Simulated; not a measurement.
Rock-salt ScN

Level of theory: r²SCAN0 (PAW).

Run with plane-wave cutoff 520 eV, 10×10×10 k mesh, Fermi–Dirac smearing 0.01 eV, scalar-relativistic PAW data made under PBE.

Cell (relaxed at this level):

```xyz
2
Lattice="0.0000 2.2426 2.2426 2.2426 0.0000 2.2426 2.2426 2.2426 0.0000" Properties=species:S:1:pos:R:3 pbc="T T T"
Sc     0.0000     0.0000     0.0000
N      2.2426     2.2426     2.2426
```

| Quantity | Value |
|---|---|
| bulk modulus B0 | 225 GPa |
| band gap | 1.84 eV (on the SCF k mesh) (indirect) |
| smallest direct gap on the k points sampled | 2.96 eV |
| Γ–Γ gap | 4.75 eV |
| pressure derivative B′ of the bulk modulus | 4.1 |

Measured, for comparison: band gap 0.9 ± 0.1 eV (temperature not stated, no zero-point or thermal correction, indirect Γ-X, our sources range from 0.90 to 1.30; as tabulated in Qteish et al. (2006), arXiv:cond-mat/0611435). Computed (rounded) less measured: band gap not scored (sources differ).

The computed numbers hold no vibrational or temperature effects.

Computing time: about 8 core-minutes (a rough figure).

The program is a first-principles code.
